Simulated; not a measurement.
# B2H4S: single points with varied inputs

How do the results and run time of B2H4S respond when the settings are drawn wide?

Method: the settings change from run to run; program: unnamed code, Gaussian basis.

### 1 The molecule

The geometry comes from an earlier relaxation with PBE0-D4 in a triple-zeta def2 set; it is a stationary point, not always the lowest conformer.

SMILES `BSB`, 7 atoms, charge 0, spin multiplicity 1.

Atoms are counted from 1 here; the program's logs count them from 0.

Bond lengths: B1–S2 1.796 Å, B1–H4 1.190 Å, B1–H5 1.192 Å, S2–B3 1.796 Å, B3–H6 1.192 Å, B3–H7 1.190 Å. Angles: S2–B1–H4 120.1°, S2–B1–H5 117.1°, H4–B1–H5 122.8°, B1–S2–B3 103.4°, S2–B3–H6 117.1°, S2–B3–H7 120.1°, H6–B3–H7 122.8°.

### 2 PBE-QIDH/STO-3G

This run has density fitting with def2-universal-jkfit, high accuracy, the search for lower states set to light.

in.yaml reads:

```yaml
crystal:
  periodic: [false, false, false]
  atoms:
    - {symbol: B, position_ang: [-1.299189, -0.115704, -0.521957]}
    - {symbol: S, position_ang: [-0.432352, 0.489439, 0.930306]}
    - {symbol: B, position_ang: [1.289217, 0.127388, 0.567273]}
    - {symbol: H, position_ang: [-0.691558, -0.611867, -1.417236]}
    - {symbol: H, position_ang: [-2.484863, 0.005335, -0.536059]}
    - {symbol: H, position_ang: [2.094230, 0.437507, 1.389741]}
    - {symbol: H, position_ang: [1.585814, -0.400098, -0.457767]}
basis:
  gaussian: {orbitals: STO-3G, fitting: {mean_field: def2-universal-jkfit}}
hamiltonian: {xc: {name: PBE-QIDH}}
accuracy: high
scf: {lower_state_search: light}
output: {forces: true}
```

Run with:

```
$ dft run in.yaml --threads 2 --pin off --events-out ev --progress --plain --max-ram 4352MiB
```

Standard output:

```text
Functional definition: PBE-QIDH
  name "PBE-QIDH"
  cite "Brémond, Sancho-García, Pérez-Jiménez & Adamo, J. Chem. Phys. 141, 031101 (2014) doi:10.1063/1.4890314"
  cite "Perdew, Burke & Ernzerhof, Phys. Rev. Lett. 77, 3865 (1996) doi:10.1103/PhysRevLett.77.3865"
  parameter a = 3^(-1/3)
  parameter c = 1/3
  exchange = (1 - a)*pbe_x + a*exact_x
  correlation = (1 - c)*pbe_c + c*(mp2_os + mp2_ss)
350 factors; integrals over basis functions are off by at most 8.7e-3 eV
mean field evaluation 1: about -12104.7002 eV, gradient 1.5e1 eV
mean field evaluation 2: about -12104.7017 eV, gradient 1.5e1 eV
mean field evaluation 4: about -12105.6361 eV, gradient 1.4e0 eV
mean field evaluation 8: about -12105.6446 eV, gradient 3.6e-3 eV
mean field evaluation 16: about -12105.6446 eV, gradient 3.5e-8 eV
mean field -12105.64464225 eV, -444.8742351021 hartree, gradient 3.5e-8 eV, S^2 0.000000; 0 other end points of the search recorded, 0 dependent functions left out
7 core orbitals not correlated: weight in the atoms' cores, before any rotation towards them, 1.000 or more for the frozen orbitals, at most 0.000 for the correlated occupied ones
reference -12105.64464286 eV, -444.8742351245 hartree; 8, 8 occupied and 8, 8 virtual orbitals, 350 factors
second order -3.32616260 eV of doubles, -0.00000000 eV of singles
the calculation of the forces begins
Total energy: -12106.75336373 eV, -444.9149798649 hartree
Atom 0 at    -1.299189    -0.115704    -0.521957 Å, force     0.281002     0.115997     0.307910 eV/Å
Atom 1 at    -0.432352     0.489439     0.930306 Å, force     0.370816    -0.419313    -0.787590 eV/Å
Atom 2 at     1.289217     0.127388     0.567273 Å, force    -0.429530     0.051599     0.007662 eV/Å
Atom 3 at    -0.691558    -0.611867    -1.417236 Å, force    -0.526806     0.294442     0.494686 eV/Å
Atom 4 at    -2.484863     0.005335    -0.536059 Å, force     0.789583    -0.132964    -0.101599 eV/Å
Atom 5 at     2.094230     0.437507     1.389741 Å, force    -0.449239    -0.252531    -0.621191 eV/Å
Atom 6 at     1.585814    -0.400098    -0.457767 Å, force    -0.035826     0.342771     0.700121 eV/Å
Dipole moment:    -0.001819     0.002057     0.003865 e Å
```

Wall time 2.5 s (2 threads of Arm Neoverse V1, shared host).

Largest force 0.966 eV/Å, dipole 0.02 D.

### 3 PBE/def2-TZVP

Set apart from the defaults: charge -1, multiplicity 2, a grid of angular degree 23, a point charge of -1.00 e beside it, relativity set to scalar.

Changes to in.yaml since step 2:

```diff
@@ -11,6 +11,6 @@
 basis:
-  gaussian: {orbitals: STO-3G, fitting: {mean_field: def2-universal-jkfit}}
-hamiltonian: {xc: {name: PBE-QIDH}}
-accuracy: high
-scf: {lower_state_search: light}
+  gaussian: {orbitals: def2-TZVP, final_grid: {core_spheres: 8, valence_spheres: 7, degree: 23}, point_charges: [{charge: -1.00, position_ang: [4.962, -0.576, 0.402]}]}
+total_charge: -1
+magnetization: {spin_polarized: true, initial_magnetization: 1}
+hamiltonian: {xc: {name: PBE}, pseudopotentials: {relativity: scalar}}
 output: {forces: true}
```

The command is unchanged.

Standard output:

```text
Functional definition: PBE
  name "PBE"
  cite "Perdew, Burke & Ernzerhof, Phys. Rev. Lett. 77, 3865 (1996) doi:10.1103/PhysRevLett.77.3865"
  parent pbe
  parameter kappa = 0.804
  parameter beta = 0.06672455060314922
  exchange = pbe_x(kappa = kappa, mu = beta*pi^2/3)
  correlation = pbe_c(beta = beta)
775 factors; their error is unknown
mean field evaluation 1: about -12265.9140 eV, gradient 2.8e1 eV
mean field evaluation 2: about -12254.8857 eV, gradient 4.7e1 eV
mean field evaluation 4: about -12270.3615 eV, gradient 1.1e1 eV
mean field evaluation 8: about -12271.3562 eV, gradient 1.8e-1 eV
mean field evaluation 16: about -12271.3457 eV, gradient 1.4e-4 eV
mean field -12271.34566475 eV, -450.9636353628 hartree, gradient 2.1e-5 eV, S^2 0.758966; 1 other end points of the search recorded, 0 dependent functions left out
the calculation of the forces begins
reference -12271.34571253 eV, -450.9636371187 hartree; 16, 15 occupied and 107, 108 virtual orbitals, 775 factors
Total energy: -12271.34571253 eV, -450.9636371187 hartree
Relativity: scalar
Atom 0 at    -1.299189    -0.115704    -0.521957 Å, force    -0.637565     0.053842    -0.039197 eV/Å
Atom 1 at    -0.432352     0.489439     0.930306 Å, force     0.457023    -0.106753    -0.131142 eV/Å
Atom 2 at     1.289217     0.127388     0.567273 Å, force     0.002401     0.303991     0.612169 eV/Å
Atom 3 at    -0.691558    -0.611867    -1.417236 Å, force     0.158457    -0.187722    -0.355009 eV/Å
Atom 4 at    -2.484863     0.005335    -0.536059 Å, force    -0.655732     0.042691    -0.054858 eV/Å
Atom 5 at     2.094230     0.437507     1.389741 Å, force     0.187481     0.064349     0.171086 eV/Å
Atom 6 at     1.585814    -0.400098    -0.457767 Å, force     0.041666    -0.096117    -0.200730 eV/Å
Dipole moment:     0.580349     0.126540     0.429092 e Å
```

Wall time 1.8 s (2 threads of Arm Neoverse V1, shared host).

Largest force 0.683 eV/Å, ⟨S²⟩ 0.759.

### 4 revPBE/x2c-TZVPPall

Options: multiplicity 3, restricted open-shell orbitals, D3(BJ) with three-body dispersion, high accuracy.

Changes to in.yaml since step 3:

```diff
@@ -11,6 +11,5 @@
 basis:
-  gaussian: {orbitals: def2-TZVP, final_grid: {core_spheres: 8, valence_spheres: 7, degree: 23}, point_charges: [{charge: -1.00, position_ang: [4.962, -0.576, 0.402]}]}
-total_charge: -1
-magnetization: {spin_polarized: true, initial_magnetization: 1}
-hamiltonian: {xc: {name: PBE}, pseudopotentials: {relativity: scalar}}
-output: {forces: true}
+  gaussian: {orbitals: x2c-TZVPPall}
+magnetization: {spin_polarized: false, initial_magnetization: 2}
+hamiltonian: {xc: {name: revPBE}, dispersion: d3bjatm}
+accuracy: high
```

The command is unchanged.

Standard output:

```text
Functional definition: revPBE
  name "revPBE"
  cite "Zhang & Yang, Phys. Rev. Lett. 80, 890 (1998) doi:10.1103/PhysRevLett.80.890"
  cite "Perdew, Burke & Ernzerhof, Phys. Rev. Lett. 77, 3865 (1996) doi:10.1103/PhysRevLett.77.3865"
  parameter kappa = 1.245
  parameter beta = 0.06672455060314922
  exchange = pbe_x(kappa = kappa, mu = beta*pi^2/3)
  correlation = pbe_c(beta = beta)
2737 factors; integrals over basis functions are off by at most 4.8e-9 eV
mean field evaluation 1: about -12271.5041 eV, gradient 4.0e1 eV
mean field evaluation 2: about -12271.4967 eV, gradient 4.0e1 eV
mean field evaluation 4: about -12277.1444 eV, gradient 1.4e1 eV
mean field evaluation 8: about -12277.5325 eV, gradient 5.3e0 eV
mean field evaluation 16: about -12277.6968 eV, gradient 8.5e-2 eV
mean field evaluation 32: about -12275.6493 eV, gradient 1.1e1 eV
mean field evaluation 64: about -12276.5318 eV, gradient 1.8e-1 eV
mean field evaluation 96: about -12276.8651 eV, gradient 3.5e0 eV
mean field evaluation 128: about -12268.5983 eV, gradient 2.7e1 eV
mean field evaluation 160: about -12276.7054 eV, gradient 2.1e0 eV
mean field -12277.69737711 eV, -451.1970564865 hartree, gradient 2.0e-8 eV, S^2 2.000000; 12 other end points of the search recorded, 0 dependent functions left out
reference -12277.69738225 eV, -451.1970566756 hartree; 16, 14 occupied and 144, 146 virtual orbitals, 2737 factors
Total energy: -12278.00454639 eV, -451.2083447493 hartree
Relativity: scalar
```

It took 33 s on 2 threads of Arm Neoverse V1, shared host; peak memory 0.66 GiB.

### 5 RPA/def2-TZVPD

This run has charge -1, multiplicity 2, correlated electrons set to outside_noble_gas.

Changes to in.yaml since step 4:

```diff
@@ -11,5 +11,6 @@
 basis:
-  gaussian: {orbitals: x2c-TZVPPall}
-magnetization: {spin_polarized: false, initial_magnetization: 2}
-hamiltonian: {xc: {name: revPBE}, dispersion: d3bjatm}
-accuracy: high
+  gaussian: {orbitals: def2-TZVPD}
+total_charge: -1
+magnetization: {spin_polarized: true, initial_magnetization: 1}
+hamiltonian: {xc: {name: HF}}
+correlation: {method: rpa, electrons: outside_noble_gas}
```

Same command.

Standard output:

```text
Functional definition: HF
  name "HF"
  cite "Fock, Z. Phys. 61, 126 (1930) doi:10.1007/BF01340294"
  parent pbe
  exchange = exact_x
  correlation = 0
1047 factors; integrals over basis functions are off by at most 1.1e-3 eV
mean field evaluation 1: about -12222.8531 eV, gradient 1.3e1 eV
mean field evaluation 2: about -12222.9116 eV, gradient 1.3e1 eV
mean field evaluation 4: about -12224.6486 eV, gradient 2.2e0 eV
mean field evaluation 8: about -12224.7315 eV, gradient 5.4e-1 eV
mean field evaluation 16: about -12224.7461 eV, gradient 3.6e-6 eV
mean field evaluation 32: about -12224.7412 eV, gradient 2.5e-1 eV
mean field evaluation 64: about -12224.1411 eV, gradient 9.8e-2 eV
mean field evaluation 96: about -12224.2100 eV, gradient 4.0e-1 eV
mean field -12224.74610245 eV, -449.2511330344 hartree, gradient 3.6e-6 eV, S^2 0.841578; 10 other end points of the search recorded, 0 dependent functions left out
7 core orbitals not correlated: weight in the atoms' cores, before any rotation towards them, 1.000 or more for the frozen orbitals, at most 0.000 for the correlated occupied ones
reference -12224.74610245 eV, -449.2511330344 hartree; 9, 8 occupied and 140, 141 virtual orbitals, 1047 factors
Total energy: -12238.38494592 eV, -449.7523512872 hartree
```

It took 11 s on 2 threads of Arm Neoverse V1, shared host; peak memory 0.37 GiB.

⟨S²⟩ 0.842.

### 6 B2GP-PLYP/STO-3G

Options: high accuracy.

Changes to in.yaml since step 5:

```diff
@@ -11,6 +11,5 @@
 basis:
-  gaussian: {orbitals: def2-TZVPD}
-total_charge: -1
-magnetization: {spin_polarized: true, initial_magnetization: 1}
-hamiltonian: {xc: {name: HF}}
-correlation: {method: rpa, electrons: outside_noble_gas}
+  gaussian: {orbitals: STO-3G}
+hamiltonian: {xc: {name: B2GP-PLYP}}
+accuracy: high
+output: {forces: true}
```

Same command.

Standard output:

```text
Functional definition: B2GP-PLYP
  name "B2GP-PLYP"
  cite "Karton, Tarnopolsky, Lamère, Schatz & Martin, J. Phys. Chem. A 112, 12868 (2008) doi:10.1021/jp801805p"
  cite "Becke, Phys. Rev. A 38, 3098 (1988) doi:10.1103/PhysRevA.38.3098"
  cite "Lee, Yang & Parr, Phys. Rev. B 37, 785 (1988) doi:10.1103/PhysRevB.37.785"
  parameter a = 0.65
  parameter c = 0.36
  exchange = (1 - a)*b88_x + a*exact_x
  correlation = (1 - c)*lyp_c + c*(mp2_os + mp2_ss)
422 factors; integrals over basis functions are off by at most 1.5e-8 eV
mean field evaluation 1: about -12105.5981 eV, gradient 1.4e1 eV
mean field evaluation 2: about -12105.5948 eV, gradient 1.4e1 eV
mean field evaluation 4: about -12106.4814 eV, gradient 1.4e0 eV
mean field evaluation 8: about -12106.4897 eV, gradient 4.5e-3 eV
mean field evaluation 16: about -12106.4897 eV, gradient 3.2e-8 eV
mean field -12106.48967007 eV, -444.9052893017 hartree, gradient 3.2e-8 eV, S^2 0.000000; 0 other end points of the search recorded, 0 dependent functions left out
7 core orbitals not correlated: weight in the atoms' cores, before any rotation towards them, 1.000 or more for the frozen orbitals, at most 0.000 for the correlated occupied ones
reference -12106.48968418 eV, -444.9052898201 hartree; 8, 8 occupied and 8, 8 virtual orbitals, 422 factors
second order -3.42624579 eV of doubles, -0.00000000 eV of singles
the calculation of the forces begins
Total energy: -12107.72313266 eV, -444.9506182158 hartree
Atom 0 at    -1.299189    -0.115704    -0.521957 Å, force     0.176724     0.045500     0.138021 eV/Å
Atom 1 at    -0.432352     0.489439     0.930306 Å, force     0.240433    -0.271775    -0.510680 eV/Å
Atom 2 at     1.289217     0.127388     0.567273 Å, force    -0.226208     0.010020    -0.032802 eV/Å
Atom 3 at    -0.691558    -0.611867    -1.417236 Å, force    -0.503968     0.265984     0.440597 eV/Å
Atom 4 at    -2.484863     0.005335    -0.536059 Å, force     0.724181    -0.127688    -0.105304 eV/Å
Atom 5 at     2.094230     0.437507     1.389741 Å, force    -0.402537    -0.236624    -0.577776 eV/Å
Atom 6 at     1.585814    -0.400098    -0.457767 Å, force    -0.008626     0.314583     0.647942 eV/Å
Dipole moment:    -0.009490     0.010737     0.020157 e Å
```

Wall time 2.5 s (2 threads of Arm Neoverse V1, shared host).

Largest force 0.743 eV/Å, dipole 0.12 D.

(Continued in part 2 of 2.)
